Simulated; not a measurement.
**CH₄Si (singlet): correlated methods under varied settings**

Aim: run CH₄Si (singlet) at one geometry under a spread of methods and options, and see what each costs and gives.

Computed with an electronic-structure code, Gaussian basis. Level: the settings change from run to run.

19 further runs of the same task are left out: 6 that didn't finish, 13 set aside as unsound or not needed.

## 1. The geometry

The geometry is a PBE0/def2-TZVP stationary point (not a proven minimum).

6 atoms, charge 0, spin multiplicity 1.

Atoms are counted from 1 here; the program's logs count them from 0.

Bond lengths: Si1–C2 1.868 Å, Si1–H3 1.493 Å, Si1–H4 1.491 Å, Si1–H5 1.491 Å, C2–H6 1.105 Å. Angles: C2–Si1–H3 123.0°, C2–Si1–H4 102.9°, C2–Si1–H5 102.9°, H3–Si1–H4 109.1°, H3–Si1–H5 109.1°, H4–Si1–H5 109.2°, Si1–C2–H6 114.3°.

Coordinates:

| atom | x (Å) | y (Å) | z (Å) |
| --- | --- | --- | --- |
| Si1 | 0.00000 | 0.03065 | 0.52697 |
| C2 | 0.00000 | -0.13134 | -1.33372 |
| H3 | 0.00000 | 1.34843 | 1.22780 |
| H4 | 1.21534 | -0.73508 | 0.92761 |
| H5 | -1.21534 | -0.73508 | 0.92761 |
| H6 | 0.00000 | 0.83268 | -1.87395 |

## 2. MP2 on UHF/def2-SVP

File in.yaml:

```yaml
crystal:
  periodic: [false, false, false]
  atoms:
    - {symbol: Si, position_ang: [0.000000, 0.030650, 0.526970]}
    - {symbol: C, position_ang: [0.000000, -0.131335, -1.333717]}
    - {symbol: H, position_ang: [0.000000, 1.348427, 1.227799]}
    - {symbol: H, position_ang: [1.215343, -0.735078, 0.927610]}
    - {symbol: H, position_ang: [-1.215343, -0.735078, 0.927610]}
    - {symbol: H, position_ang: [0.000000, 0.832681, -1.873946]}
basis:
  gaussian: {orbitals: def2-SVP}
magnetization: {spin_polarized: true, initial_magnetization: 0}
correlation: {method: mp2, electrons: outside_noble_gas}
output: {forces: true}
```

Run with:

```
dft run in.yaml --threads 1 --pin off --events-out ev --progress --plain --max-ram 2393MiB
```

Standard output:

```text
Functional definition: HF
  name "HF"
  cite "Fock, Z. Phys. 61, 126 (1930) doi:10.1007/BF01340294"
  parent pbe
  exchange = exact_x
  correlation = 0
520 factors; integrals over basis functions are off by at most 1.2e-3 eV
mean field evaluation 1: about -8947.3071 eV, gradient 9.5e0 eV
mean field evaluation 2: about -8947.3072 eV, gradient 9.5e0 eV
mean field evaluation 4: about -8948.3947 eV, gradient 9.8e-1 eV
mean field evaluation 8: about -8948.4083 eV, gradient 1.2e-3 eV
mean field evaluation 16: about -8949.0882 eV, gradient 2.6e-5 eV
mean field evaluation 32: about -8948.7057 eV, gradient 8.3e-6 eV
mean field evaluation 64: about -8948.7057 eV, gradient 1.0e-6 eV
mean field -8949.08816188 eV, -328.8729240392 hartree, gradient 2.8e-6 eV, S^2 0.839093; 8 other end points of the search recorded, 0 dependent functions left out
6 core orbitals not correlated: weight in the atoms' cores, before any rotation towards them, 1.000 or more for the frozen orbitals, at most 0.000 for the correlated occupied ones
reference -8949.08816188 eV, -328.8729240392 hartree; 6, 6 occupied and 40, 40 virtual orbitals, 520 factors
second order -5.24432831 eV of doubles, -0.00000000 eV of singles
the calculation of the forces begins
Total energy: -8954.33249019 eV, -329.0656495498 hartree
Atom 0 at     0.000000     0.030650     0.526970 Å, force    -0.000001    -1.072627     0.355202 eV/Å
Atom 1 at     0.000000    -0.131335    -1.333717 Å, force     0.000001     1.137432     0.131799 eV/Å
Atom 2 at     0.000000     1.348427     1.227799 Å, force    -0.000000    -0.021893    -0.366501 eV/Å
Atom 3 at     1.215343    -0.735078     0.927610 Å, force    -0.100785     0.147169     0.192361 eV/Å
Atom 4 at    -1.215343    -0.735078     0.927610 Å, force     0.100785     0.147169     0.192361 eV/Å
Atom 5 at     0.000000     0.832681    -1.873946 Å, force    -0.000001    -0.337250    -0.505223 eV/Å
Dipole moment:    -0.000000     0.274519     0.042001 e Å
```

It took 12 s on 1 thread of Intel Xeon at 2.50GHz, shared host.

From the report: ⟨S²⟩ of the determinant 0.839 (pure singlet: 0.00). The determinant is far from a pure spin state, so its energy mixes those of several spin states (harmless only where they are near-degenerate, as at dissociation).

## 3. HF/def2-SVPD

Changes to in.yaml since step 2:

```diff
@@ -10,5 +10,6 @@
 basis:
-  gaussian: {orbitals: def2-SVP}
-magnetization: {spin_polarized: true, initial_magnetization: 0}
-correlation: {method: mp2, electrons: outside_noble_gas}
-output: {forces: true}
+  gaussian: {orbitals: def2-SVPD, point_charges: [{charge: 0.50, position_ang: [6.087, 0.559, -0.978]}]}
+magnetization: {spin_polarized: false}
+hamiltonian: {xc: hf}
+accuracy: high
+output: {forces: true, orbitals: {seedname: orbitals}}
```

The command is unchanged.

Standard output:

```text
Functional definition: HF
  name "HF"
  cite "Fock, Z. Phys. 61, 126 (1930) doi:10.1007/BF01340294"
  parent pbe
  exchange = exact_x
  correlation = 0
1526 factors; integrals over basis functions are off by at most 3.8e-9 eV
mean field evaluation 1: about -8947.3911 eV, gradient 1.3e1 eV
mean field evaluation 2: about -8947.3940 eV, gradient 1.3e1 eV
mean field evaluation 4: about -8948.5273 eV, gradient 1.5e0 eV
mean field evaluation 8: about -8948.5430 eV, gradient 1.5e-4 eV
mean field -8948.54298050 eV, -328.8528889931 hartree, gradient 1.6e-8 eV, S^2 0.000000; 0 other end points of the search recorded, 0 dependent functions left out
the calculation of the forces begins
reference -8948.54298050 eV, -328.8528889931 hartree; 12, 12 occupied and 64, 64 virtual orbitals, 1526 factors
Total energy: -8948.54298050 eV, -328.8528889931 hartree
Atom 0 at     0.000000     0.030650     0.526970 Å, force    -0.194108    -0.526352     0.786347 eV/Å
Atom 1 at     0.000000    -0.131335    -1.333717 Å, force     0.096919     0.580262    -0.607123 eV/Å
Atom 2 at     0.000000     1.348427     1.227799 Å, force     0.038197    -0.053466    -0.231315 eV/Å
Atom 3 at     1.215343    -0.735078     0.927610 Å, force    -0.017137     0.149898     0.030697 eV/Å
Atom 4 at    -1.215343    -0.735078     0.927610 Å, force     0.113535     0.154511     0.038593 eV/Å
Atom 5 at     0.000000     0.832681    -1.873946 Å, force    -0.044965    -0.294069    -0.015758 eV/Å
Dipole moment:    -0.064369     0.343469     0.125120 e Å
```

Run time: 8.1 s. Hardware: 1 thread of Intel Xeon at 2.50GHz, shared host.

## 4. CCSD(T) on UHF/def2-SVP

Changes to in.yaml since step 3:

```diff
@@ -10,6 +10,5 @@
 basis:
-  gaussian: {orbitals: def2-SVPD, point_charges: [{charge: 0.50, position_ang: [6.087, 0.559, -0.978]}]}
-magnetization: {spin_polarized: false}
-hamiltonian: {xc: hf}
-accuracy: high
-output: {forces: true, orbitals: {seedname: orbitals}}
+  gaussian: {orbitals: def2-SVP}
+magnetization: {spin_polarized: true, initial_magnetization: 0}
+correlation: {method: ccsd_t, electrons: all}
+scf: {lower_state_search: off}
```

Launched as before.

Standard output:

```text
Functional definition: HF
  name "HF"
  cite "Fock, Z. Phys. 61, 126 (1930) doi:10.1007/BF01340294"
  parent pbe
  exchange = exact_x
  correlation = 0
these checks for a lower state are left out or cut short: stability, starts, cluster_reference, orbital_swaps, neighbouring_geometries, increment
520 factors; integrals over basis functions are off by at most 1.2e-3 eV
mean field evaluation 1: about -8947.3071 eV, gradient 9.5e0 eV
mean field evaluation 2: about -8947.3072 eV, gradient 9.5e0 eV
mean field evaluation 4: about -8948.3947 eV, gradient 9.8e-1 eV
mean field evaluation 8: about -8948.4083 eV, gradient 1.2e-3 eV
mean field -8948.40830104 eV, -328.8479396141 hartree, gradient 1.4e-6 eV, S^2 0.000000; 0 other end points of the search recorded, 0 dependent functions left out
reference -8948.40830104 eV, -328.8479396141 hartree; 12, 12 occupied and 40, 40 virtual orbitals, 520 factors
second order -5.91368364 eV of doubles, -0.00000000 eV of singles
cycle   1  -6.76756638 eV  change   -8.5e-1 eV  update   7.4e-2
cycle   2  -7.10041104 eV  change   -3.3e-1 eV  update   3.1e-2
cycle   3  -7.14771040 eV  change   -4.7e-2 eV  update   1.6e-2
cycle   4  -7.15278222 eV  change   -5.1e-3 eV  update   9.2e-3
cycle   5  -7.15506918 eV  change   -2.3e-3 eV  update   4.5e-3
cycle   6  -7.15792876 eV  change   -2.9e-3 eV  update   2.3e-3
cycle   7  -7.15877510 eV  change   -8.5e-4 eV  update   1.1e-3
cycle   8  -7.15919165 eV  change   -4.2e-4 eV  update   4.4e-4
cycle   9  -7.15915124 eV  change    4.0e-5 eV  update   1.7e-4
cycle  10  -7.15915148 eV  change   -2.4e-7 eV  update   6.1e-5
cycle  11  -7.15917449 eV  change   -2.3e-5 eV  update   2.3e-5
perturbative correction -0.19721479 eV, -0.0072475100 hartree
Total energy: -8955.76469032 eV, -329.1182819339 hartree
Checks for a lower state left out: stability, starts, cluster_reference, orbital_swaps, neighbouring_geometries, increment
```

Wall time 12 s (1 thread of Intel Xeon at 2.50GHz, shared host).

From the report: ⟨S²⟩ of the determinant 0.000 (pure singlet: 0.00); correlation -7.3564 eV; T1 0.011; largest double amplitude 0.12.

## 5. CISDTQ/STO-3G

Changes to in.yaml since step 4:

```diff
@@ -10,5 +10,6 @@
 basis:
-  gaussian: {orbitals: def2-SVP}
-magnetization: {spin_polarized: true, initial_magnetization: 0}
-correlation: {method: ccsd_t, electrons: all}
-scf: {lower_state_search: off}
+  gaussian: {orbitals: STO-3G}
+hamiltonian: {pseudopotentials: {relativity: none}}
+correlation: {active_space: {ras: {orbitals: [6, 0, 6], electrons: 12, max_holes: 4, max_particles: 4}, fixed_orbitals: true}}
+scf: {lower_state_search: light}
+output: {forces: true}
```

Same command.

Standard output:

```text
Functional definition: HF
  name "HF"
  cite "Fock, Z. Phys. 61, 126 (1930) doi:10.1007/BF01340294"
  parent pbe
  exchange = exact_x
  correlation = 0
211 factors; integrals over basis functions are off by at most 3.2e-5 eV
mean field evaluation 1: about -8847.2344 eV, gradient 8.3e0 eV
mean field evaluation 2: about -8847.2602 eV, gradient 8.3e0 eV
mean field evaluation 4: about -8847.6531 eV, gradient 5.5e-1 eV
mean field evaluation 8: about -8847.6555 eV, gradient 2.3e-6 eV
mean field -8847.65552927 eV, -325.1453435444 hartree, gradient 5.3e-7 eV, S^2 0.000000; 0 other end points of the search recorded, 0 dependent functions left out
reference -8847.65552927 eV, -325.1453435444 hartree; 12, 12 occupied and 6, 6 virtual orbitals, 211 factors
state -8850.85055631 eV, -325.2627586223 hartree
the calculation of the forces begins
Total energy: -8850.85055631 eV, -325.2627586223 hartree
Atom 0 at     0.000000     0.030650     0.526970 Å, force    -0.000000    -0.144523     1.754699 eV/Å
Atom 1 at     0.000000    -0.131335    -1.333717 Å, force     0.000000    -1.730229    -0.733493 eV/Å
Atom 2 at     0.000000     1.348427     1.227799 Å, force    -0.000000    -0.768244    -0.524158 eV/Å
Atom 3 at     1.215343    -0.735078     0.927610 Å, force    -0.792146     0.533098    -0.093429 eV/Å
Atom 4 at    -1.215343    -0.735078     0.927610 Å, force     0.792146     0.533098    -0.093429 eV/Å
Atom 5 at     0.000000     0.832681    -1.873946 Å, force     0.000000     1.576800    -0.310189 eV/Å
Dipole moment:     0.000000     0.255764     0.108961 e Å
```

It took 3.2 s on 1 thread of Intel Xeon at 2.50GHz, shared host.

From the report: 49,360 determinants.

## 6. CCSD(T) on RHF/def2-SVPD

Changes to in.yaml since step 5:

```diff
@@ -10,6 +10,7 @@
 basis:
-  gaussian: {orbitals: STO-3G}
+  gaussian: {orbitals: def2-SVPD}
+magnetization: {spin_polarized: false}
 hamiltonian: {pseudopotentials: {relativity: none}}
-correlation: {active_space: {ras: {orbitals: [6, 0, 6], electrons: 12, max_holes: 4, max_particles: 4}, fixed_orbitals: true}}
-scf: {lower_state_search: light}
+correlation: {method: ccsd_t, electrons: outside_noble_gas}
+scf: {omitted_lower_state_checks: [cluster_reference]}
 output: {forces: true}
```

Same command.

Standard output:

```text
Functional definition: HF
  name "HF"
  cite "Fock, Z. Phys. 61, 126 (1930) doi:10.1007/BF01340294"
  parent pbe
  exchange = exact_x
  correlation = 0
these checks for a lower state are left out or cut short: cluster_reference
751 factors; integrals over basis functions are off by at most 9.5e-4 eV
mean field evaluation 1: about -8947.4185 eV, gradient 1.3e1 eV
mean field evaluation 2: about -8947.4184 eV, gradient 1.3e1 eV
mean field evaluation 4: about -8948.5445 eV, gradient 1.4e0 eV
mean field evaluation 8: about -8948.5596 eV, gradient 1.3e-4 eV
mean field -8948.55960265 eV, -328.8534998460 hartree, gradient 6.2e-7 eV, S^2 0.000000; 0 other end points of the search recorded, 0 dependent functions left out; unrestricted orbitals would lower it
6 core orbitals not correlated: weight in the atoms' cores, before any rotation towards them, 1.000 or more for the frozen orbitals, at most 0.000 for the correlated occupied ones
reference -8948.55960265 eV, -328.8534998460 hartree; 6, 6 occupied and 64, 64 virtual orbitals, 751 factors
second order -5.89200967 eV of doubles, -0.00000000 eV of singles
cycle   1  -6.78214820 eV  change   -8.9e-1 eV  update   7.7e-2
cycle   2  -7.12973930 eV  change   -3.5e-1 eV  update   3.2e-2
cycle   3  -7.17735649 eV  change   -4.8e-2 eV  update   1.6e-2
cycle   4  -7.18187154 eV  change   -4.5e-3 eV  update   9.2e-3
cycle   5  -7.18353539 eV  change   -1.7e-3 eV  update   4.3e-3
cycle   6  -7.18692185 eV  change   -3.4e-3 eV  update   2.3e-3
cycle   7  -7.18757767 eV  change   -6.6e-4 eV  update   1.1e-3
cycle   8  -7.18777163 eV  change   -1.9e-4 eV  update   4.6e-4
cycle   9  -7.18774961 eV  change    2.2e-5 eV  update   1.9e-4
cycle  10  -7.18774579 eV  change    3.8e-6 eV  update   6.9e-5
cycle  11  -7.18776495 eV  change   -1.9e-5 eV  update   2.6e-5
cycle  12  -7.18776998 eV  change   -5.0e-6 eV  update   1.0e-5
cycle  13  -7.18777143 eV  change   -1.5e-6 eV  update   4.0e-6
cycle  14  -7.18776826 eV  change    3.2e-6 eV  update   1.6e-6
cycle  15  -7.18776673 eV  change    1.5e-6 eV  update   6.2e-7
perturbative correction -0.21961537 eV, -0.0080707159 hartree
the calculation of the forces begins
Total energy: -8955.96698475 eV, -329.1257161173 hartree
Atom 0 at     0.000000     0.030650     0.526970 Å, force    -0.000000    -0.112974     0.573487 eV/Å
Atom 1 at     0.000000    -0.131335    -1.333717 Å, force     0.000000    -0.169415    -0.405471 eV/Å
Atom 2 at     0.000000     1.348427     1.227799 Å, force     0.000000     0.011971    -0.051274 eV/Å
Atom 3 at     1.215343    -0.735078     0.927610 Å, force     0.016432     0.016931     0.043134 eV/Å
Atom 4 at    -1.215343    -0.735078     0.927610 Å, force    -0.016432     0.016931     0.043134 eV/Å
Atom 5 at     0.000000     0.832681    -1.873946 Å, force    -0.000000     0.236555    -0.203010 eV/Å
Dipole moment:     0.000000     0.287393     0.109039 e Å
Checks for a lower state left out: cluster_reference
```

It took 20 s on 1 thread of Intel Xeon at 2.50GHz, shared host; peak memory 0.28 GiB.

From the report: correlation -7.4074 eV; T1 0.017; largest double amplitude 0.11.

## 7. CASCI(8,5)/STO-3G

Changes to in.yaml since step 6:

```diff
@@ -10,7 +10,5 @@
 basis:
-  gaussian: {orbitals: def2-SVPD}
-magnetization: {spin_polarized: false}
-hamiltonian: {pseudopotentials: {relativity: none}}
-correlation: {method: ccsd_t, electrons: outside_noble_gas}
-scf: {omitted_lower_state_checks: [cluster_reference]}
+  gaussian: {orbitals: STO-3G, fitting: {mean_field: def2-universal-jkfit}}
+correlation: {active_space: {window: {electrons: 8, orbitals: 5}, fixed_orbitals: true}}
+scf: {lower_state_search: full}
 output: {forces: true}
```

Launched as before.

Standard output:

```text
Functional definition: HF
  name "HF"
  cite "Fock, Z. Phys. 61, 126 (1930) doi:10.1007/BF01340294"
  parent pbe
  exchange = exact_x
  correlation = 0
275 factors; integrals over basis functions are off by at most 7.5e-3 eV
mean field evaluation 1: about -8847.2687 eV, gradient 8.3e0 eV
mean field evaluation 2: about -8847.6293 eV, gradient 2.2e0 eV
mean field evaluation 4: about -8847.6670 eV, gradient 1.3e-1 eV
mean field -8847.66717477 eV, -325.1457715088 hartree, gradient 1.2e-6 eV, S^2 0.000000; 0 other end points of the search recorded, 0 dependent functions left out
reference -8847.66717477 eV, -325.1457715088 hartree; 12, 12 occupied and 6, 6 virtual orbitals, 275 factors
state -8847.99356115 eV, -325.1577659868 hartree
the calculation of the forces begins
mean field evaluation 8: about -8847.6672 eV, gradient 1.2e-6 eV
Total energy: -8847.99356115 eV, -325.1577659868 hartree
Atom 0 at     0.000000     0.030650     0.526970 Å, force    -0.000000    -0.885124     2.273936 eV/Å
Atom 1 at     0.000000    -0.131335    -1.333717 Å, force    -0.000000    -0.074152    -0.763720 eV/Å
Atom 2 at     0.000000     1.348427     1.227799 Å, force    -0.000000    -1.442512    -1.049274 eV/Å
Atom 3 at     1.215343    -0.735078     0.927610 Å, force    -1.498143     1.070376    -0.314671 eV/Å
Atom 4 at    -1.215343    -0.735078     0.927610 Å, force     1.498143     1.070376    -0.314671 eV/Å
Atom 5 at     0.000000     0.832681    -1.873946 Å, force     0.000000     0.261035     0.168399 eV/Å
Dipole moment:     0.000000     0.278654     0.129379 e Å
```

Run time: 0.72 s. Hardware: 1 thread of Intel Xeon at 2.50GHz, shared host.

From the report: 13 determinants; active occupations 2.00, 2.00, 2.00, 1.89, 0.12.

## 8. CISD/cc-pVDZ

Changes to in.yaml since step 7:

```diff
@@ -10,5 +10,4 @@
 basis:
-  gaussian: {orbitals: STO-3G, fitting: {mean_field: def2-universal-jkfit}}
-correlation: {active_space: {window: {electrons: 8, orbitals: 5}, fixed_orbitals: true}}
-scf: {lower_state_search: full}
+  gaussian: {orbitals: cc-pVDZ, fitting: {mean_field: def2-universal-jkfit}}
+correlation: {active_space: {ras: {orbitals: [6, 0, 40], electrons: 12, max_holes: 2, max_particles: 2}, fixed_orbitals: true}}
 output: {forces: true}
```

The command is unchanged.

Standard output:

```text
Functional definition: HF
  name "HF"
  cite "Fock, Z. Phys. 61, 126 (1930) doi:10.1007/BF01340294"
  parent pbe
  exchange = exact_x
  correlation = 0
275 factors; integrals over basis functions are off by at most 3.5e-1 eV
mean field evaluation 1: about -8950.7285 eV, gradient 1.3e1 eV
mean field evaluation 2: about -8951.6848 eV, gradient 4.0e0 eV
mean field evaluation 4: about -8951.8216 eV, gradient 3.5e-1 eV
mean field evaluation 8: about -8951.8232 eV, gradient 1.8e-6 eV
mean field -8951.82317377 eV, -328.9734338725 hartree, gradient 1.8e-6 eV, S^2 0.000000; 0 other end points of the search recorded, 0 dependent functions left out
reference -8951.82317377 eV, -328.9734338725 hartree; 12, 12 occupied and 40, 40 virtual orbitals, 275 factors
state -8958.16638371 eV, -329.2065425382 hartree
the calculation of the forces begins
Total energy: -8958.16638371 eV, -329.2065425382 hartree
Atom 0 at     0.000000     0.030650     0.526970 Å, force     0.000000    -0.120917     0.675107 eV/Å
Atom 1 at     0.000000    -0.131335    -1.333717 Å, force     0.000000    -0.252896    -0.594139 eV/Å
Atom 2 at     0.000000     1.348427     1.227799 Å, force     0.000000     0.022935    -0.032175 eV/Å
Atom 3 at     1.215343    -0.735078     0.927610 Å, force     0.005758     0.040042     0.046608 eV/Å
Atom 4 at    -1.215343    -0.735078     0.927610 Å, force    -0.005758     0.040042     0.046608 eV/Å
Atom 5 at     0.000000     0.832681    -1.873946 Å, force     0.000000     0.270793    -0.142010 eV/Å
Dipole moment:     0.000000     0.304923     0.084588 e Å
```

Wall time 10 s (1 thread of Intel Xeon at 2.50GHz, shared host).

From the report: 42,201 determinants.

(Continued in part 2 of 2.)
